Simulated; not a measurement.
Results of PBEsol (plane waves, PAW) for chalcopyrite CuGaS₂.

Run with plane-wave cutoff 520 eV, 10×10×10 k mesh, Fermi–Dirac smearing 0.01 eV, no spin polarisation, scalar-relativistic PAW data made under PBE.

Properties against volume (c/a stays at 1.986):

Shape and atoms are relaxed at each volume.

| V (Å³/atom) | P (GPa) | direct gap at Γ (eV) |
|---|---|---|
| 17.538 | 3.96 | 1.017 |
| 17.903 | 1.87 | 0.908 |
| 18.268 | 0.00 | 0.804 |
| 18.634 | -1.66 | 0.705 |
| 18.999 | -3.14 | 0.610 |

A straight line through the gaps at Γ against ln V gives a volume deformation potential dE_g(Γ)/d ln V of -5.1 eV: the gap at Γ widens under compression.

Measured, for comparison: band gap 2.5 eV (temperature not stated, not corrected to a static lattice, direct or pseudo-direct at Γ; as tabulated in Ghosh et al. (2024), arXiv:2401.16805).

Note: the bulk modulus comes from volumes at which shape and atoms were relaxed.

Spin–orbit coupling is not included.

The program is a code for electronic structure.
